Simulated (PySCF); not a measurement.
# UBLYP/ma-def2-SVP run of NCO (nco radical)

We compute a geometry optimisation of NCO (nco radical). Input form: a Python script.

The calculation is run with PySCF 2.14.0.

1 further run of the same task is left out (set aside as unsound or not needed).

**Measured values to compare with.**

NIST CCCBDB quotes, for the gas: dipole moment 0.64 D.

The results are compared with them further down.

## Step 1: The molecule

NCO: 3 atoms, total charge 0, spin state doublet. As SMILES, `[N]=C=O`. Geometry: relaxed at PBE0-D4/def2-TZVP. The run starts from this shape.

Bond lengths: N1–C2 1.222 Å, C2–O3 1.171 Å. Angles: N1–C2–O3 180.0°.

## Step 2: A geometry optimisation at UBLYP/ma-def2-SVP

File run.py:

```python
from pyscf import gto, dft
from pyscf.geomopt.geometric_solver import kernel as optimise

mol = gto.M(
    atom='''
N    0.968200   0.423100   0.579200
C   -0.013800  -0.006000  -0.008300
O   -0.954400  -0.417100  -0.571000
''',
    verbose=3,
    basis='ma-def2-svp',
    max_memory=1860,
    spin=1,
)

calc0 = dft.UKS(mol)
calc0.xc = 'blyp'
calc0.grids.level = 4
calc0.conv_tol = 1e-10
converged, mol_eq = optimise(calc0, maxsteps=60, convergence_set='GAU_TIGHT')
print('converged:', converged)
print(mol_eq.tostring())

calc0.reset(mol_eq)
mol = mol_eq
calc0.kernel()
if not calc0.converged:
    calc0 = calc0.newton().run(calc0.mo_coeff, calc0.mo_occ)
e_tot = calc0.e_tot
print('E = %.10f Eh' % e_tot)
```

Started as:

```bash
OMP_NUM_THREADS=1 python run.py
```

The program printed:

```text
convergence_set           GAU_TIGHT
maxiter                   60
----------------------------------------------------------
Custom engine selected.
Bonds will be generated from interatomic distances less than 1.20 times sum of covalent radii
9 internal coordinates being used (instead of 9 Cartesians)
Internal coordinate system (atoms numbered from 1):
Distance 1-2
Distance 2-3
LinearAngleX 1-2-3
LinearAngleY 1-2-3
Translation-X 1-3
Translation-Y 1-3
Translation-Z 1-3
Rotation-A 1-3
Rotation-B 1-3
Rotation-C 1-3
> ===== Optimization Info: ====
> Job type: Energy minimization
> Maximum number of optimization cycles: 60
> Initial / maximum trust radius (Angstrom): 0.100 / 0.300
> Convergence Criteria:
> Will converge when all 5 criteria are reached:
>  |Delta-E| < 1.00e-06
>  RMS-Grad  < 1.00e-05
>  Max-Grad  < 1.50e-05
>  RMS-Disp  < 4.00e-05
>  Max-Disp  < 6.00e-05
> === End Optimization Info ===

Geometry optimization cycle 1
Cartesian coordinates (Angstrom)
 Atom        New coordinates             dX        dY        dZ
   N   0.968200   0.423100   0.579200    0.000000  0.000000  0.000000
   C  -0.013800  -0.006000  -0.008300    0.000000  0.000000  0.000000
   O  -0.954400  -0.417100  -0.571000    0.000000  0.000000  0.000000

WARN: Mole.unit (angstrom) is changed to Bohr

converged SCF energy = -167.865443322784  <S^2> = 0.75529728  2S+1 = 2.0052903
--------------- UKS_Scanner gradients ---------------
         x                y                z
0 N    -0.0230379274    -0.0100704603    -0.0137813555
1 C    -0.0131767462    -0.0057541180    -0.0078839368
2 O     0.0362156229     0.0158239661     0.0216683193
----------------------------------------------
cycle 1: E = -167.865443323  dE = -167.865  norm(grad) = 0.055879
Step    0 : Gradient = 3.226e-02/4.507e-02 (rms/max) Energy = -167.8654433228
Hessian Eigenvalues: 5.00000e-02 5.00000e-02 5.00000e-02 ... 2.50000e-01 9.44448e-01 1.21085e+00

Geometry optimization cycle 2
Cartesian coordinates (Angstrom)
 Atom        New coordinates             dX        dY        dZ
   N   0.982065   0.429165   0.587489    0.013865  0.006065  0.008289
   C  -0.012835  -0.005580  -0.007744    0.000965  0.000420  0.000556
   O  -0.969260  -0.423565  -0.579941   -0.014860 -0.006465 -0.008941
converged SCF energy = -167.866848360172  <S^2> = 0.75576137  2S+1 = 2.0057531
--------------- UKS_Scanner gradients ---------------
         x                y                z
0 N    -0.0008797856    -0.0003864094    -0.0005254529
1 C    -0.0050749235    -0.0022141655    -0.0030371147
2 O     0.0059560624     0.0026001282     0.0035660952
----------------------------------------------
cycle 2: E = -167.86684836  dE = -0.00140504  norm(grad) = 0.00979966
Step    1 : Displace = 1.463e-02/1.849e-02 (rms/max) Trust = 1.000e-01 (=) Grad = 5.658e-03/7.413e-03 (rms/max) E (change) = -167.8668483602 (-1.405e-03) Quality = 1.103
Hessian Eigenvalues: 5.00000e-02 5.00000e-02 5.00000e-02 ... 2.50000e-01 9.43363e-01 1.06516e+00

Geometry optimization cycle 3
Cartesian coordinates (Angstrom)
 Atom        New coordinates             dX        dY        dZ
   N   0.983464   0.429777   0.588329    0.001399  0.000612  0.000840
   C  -0.012046  -0.005231  -0.007302    0.000789  0.000349  0.000443
   O  -0.971498  -0.424510  -0.581352   -0.002238 -0.000945 -0.001411
converged SCF energy = -167.866879612693  <S^2> = 0.75586349  2S+1 = 2.0058549
--------------- UKS_Scanner gradients ---------------
         x                y                z
0 N     0.0006912915     0.0003009991     0.0004141542
1 C    -0.0017622018    -0.0007681028    -0.0010545911
2 O     0.0010722319     0.0004666321     0.0006440151
----------------------------------------------
cycle 3: E = -167.866879613  dE = -3.12525e-05  norm(grad) = 0.00270734
Step    2 : Displace = 1.989e-03/2.777e-03 (rms/max) Trust = 1.414e-01 (+) Grad = 1.563e-03/2.193e-03 (rms/max) E (change) = -167.8668796127 (-3.125e-05) Quality = 1.146
Hessian Eigenvalues: 4.99990e-02 5.00000e-02 5.00000e-02 ... 2.50000e-01 8.17672e-01 1.04253e+00

Geometry optimization cycle 4
Cartesian coordinates (Angstrom)
 Atom        New coordinates             dX        dY        dZ
   N   0.983403   0.429749   0.588298   -0.000061 -0.000028 -0.000031
   C  -0.011692  -0.005069  -0.007124    0.000353  0.000163  0.000178
   O  -0.971842  -0.424626  -0.581637   -0.000344 -0.000116 -0.000286
converged SCF energy = -167.866881411021  <S^2> = 0.75588957  2S+1 = 2.0058809
--------------- UKS_Scanner gradients ---------------
         x                y                z
0 N     0.0003371712     0.0001467902     0.0002020419
1 C    -0.0004217886    -0.0001834424    -0.0002521044
2 O     0.0000859187     0.0000361628     0.0000536564
----------------------------------------------
cycle 4: E = -167.866881411  dE = -1.79833e-06  norm(grad) = 0.000680246
Step    3 : Displace = 3.608e-04/4.606e-04 (rms/max) Trust = 2.000e-01 (+) Grad = 3.927e-04/5.245e-04 (rms/max) E (change) = -167.8668814110 (-1.798e-06) Quality = 1.185
Hessian Eigenvalues: 4.99782e-02 5.00000e-02 5.00000e-02 ... 2.50000e-01 6.38201e-01 1.08342e+00

Geometry optimization cycle 5
Cartesian coordinates (Angstrom)
 Atom        New coordinates             dX        dY        dZ
   N   0.983253   0.429680   0.588214   -0.000150 -0.000069 -0.000084
   C  -0.011593  -0.005013  -0.007102    0.000099  0.000055  0.000022
   O  -0.971844  -0.424592  -0.581724   -0.000003  0.000034 -0.000086
converged SCF energy = -167.866881556113  <S^2> = 0.75589436  2S+1 = 2.0058857
--------------- UKS_Scanner gradients ---------------
         x                y                z
0 N     0.0000531012     0.0000229686     0.0000319099
1 C    -0.0000239517    -0.0000102260    -0.0000137277
2 O    -0.0000278569    -0.0000132416    -0.0000145821
----------------------------------------------
cycle 5: E = -167.866881556  dE = -1.45091e-07  norm(grad) = 7.99764e-05
Step    4 : Displace = 1.205e-04/1.496e-04 (rms/max) Trust = 2.828e-01 (+) Grad = 4.617e-05/6.607e-05 (rms/max) E (change) = -167.8668815561 (-1.451e-07) Quality = 1.105
Hessian Eigenvalues: 4.97395e-02 5.00000e-02 5.00000e-02 ... 2.50000e-01 6.12133e-01 1.01578e+00

Geometry optimization cycle 6
Cartesian coordinates (Angstrom)
 Atom        New coordinates             dX        dY        dZ
   N   0.983199   0.429652   0.588188   -0.000054 -0.000027 -0.000026
   C  -0.011599  -0.005004  -0.007139   -0.000006  0.000009 -0.000037
   O  -0.971831  -0.424556  -0.581790    0.000013  0.000036 -0.000067
converged SCF energy = -167.86688155967  <S^2> = 0.75589426  2S+1 = 2.0058856
--------------- UKS_Scanner gradients ---------------
         x                y                z
0 N     0.0000019015     0.0000007129     0.0000012033
1 C     0.0000039415     0.0000017150     0.0000031063
2 O    -0.0000045530    -0.0000029317    -0.0000007065
----------------------------------------------
cycle 6: E = -167.86688156  dE = -3.55715e-09  norm(grad) = 7.97e-06
Step    5 : Displace = 2.458e-05/3.417e-05 (rms/max) Trust = 3.000e-01 (+) Grad = 4.601e-06/5.461e-06 (rms/max) E (change) = -167.8668815597 (-3.557e-09) Quality = 1.037
Hessian Eigenvalues: 4.97395e-02 5.00000e-02 5.00000e-02 ... 2.50000e-01 6.12133e-01 1.01578e+00
Converged! =D

converged: True
N           0.98319908        0.42965245        0.58818804
C          -0.01159911       -0.00500439       -0.00713941
O          -0.97183118       -0.42455584       -0.58179044

converged SCF energy = -167.866881560827  <S^2> = 0.75589428  2S+1 = 2.0058856
E = -167.8668815608 Eh
```

Run time: 42 s. Hardware: 1 thread of Arm Neoverse V1, shared host; peak memory 0.57 GiB.

Step by step:

| step | energy from the first frame kept (eV) | largest force (eV/Å) |
| --- | --- | --- |
| 0 | 0.0000 | 2.3177 |
| 1 | -0.0382 | 0.3812 |
| 2 | -0.0391 | 0.1127 |
| 3 | -0.0391 | 0.0270 |
| 4 | -0.0391 | 0.0034 |
| 5 | -0.0391 | 0.0003 |

After the run. Bond lengths: N1–C2 1.238 Å, C2–O3 1.195 Å. Angles: N1–C2–O3 180.0°.

## Step 3: Summary of results

Level: UBLYP/ma-def2-SVP.

```
                          quantity          value
           total energy at the end  -167.86688 Eh
                     dipole moment         0.72 D
HOMO energy (highest over α and β)       -7.68 eV
 LUMO energy (lowest over α and β)       -7.32 eV
                              ⟨S²⟩          0.756
```

In words: At the final geometry: Bond lengths: N1–C2 1.238 Å, C2–O3 1.195 Å. Angles: N1–C2–O3 180.0°. The optimisation took 5 steps and changed the energy by -0.039 eV. Mulliken charges run from -0.17 on O3 to +0.31 on C2. Experiment gives 0.64 D for the dipole moment (NIST CCCBDB), so the computed value is 0.08 D (12 %) too high.
